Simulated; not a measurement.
According to plane-wave PAW PBE, SnS₂ in the CdI2 type structure (P-3m1) relaxes to a = 3.702 Å, c = 6.983 Å. Sn has 6 nearest neighbours from 2.60 Å (octahedral); S has 3 nearest neighbours from 2.60 Å (trigonal pyramidal). Its formation energy from the elements is -0.39 eV/atom, with no fitted shifts.

It is gapped at this level: 1.54 eV (indirect). Electrons at the band edge weigh 0.26, 0.74, 17 mₑ (principal values). The hole mass is 0.25, 2.1, 14 mₑ (principal values).

An equation-of-state fit gives a bulk modulus of 23 kbar.

Measured, for comparison: gap (eV) 2.18 [indirect; temperature not stated; as given in Joseph M. Gonzalez, Ivan I. Oleynik, Physical review. B. (2016), arXiv:1609.04381] against 1.54 (no spin–orbit coupling); a (Å) 3.646 [room temperature; as given in arXiv:1803.05430] against 3.702; c (Å) 5.893 [room temperature; as given in arXiv:1803.05430] against 6.983 (so far off that another phase or state, or a fault of the measured value, is possible). The calculation is for a static lattice.

Symmetry was held in the PBE relaxation. The volume lies over 15 % above that of the usual cell of this phase: another minimum, or an error of the functional. A crystal of weakly bound layers computed without a dispersion correction: the cell and the soft elastic constants depend strongly on that. The references are the lowest solids computed at this level, not always the standard phases. Scalar-relativistic: spin–orbit coupling is off unless named, which matters more the heavier the elements.

Potentials: the later of the program's two PAW sets.
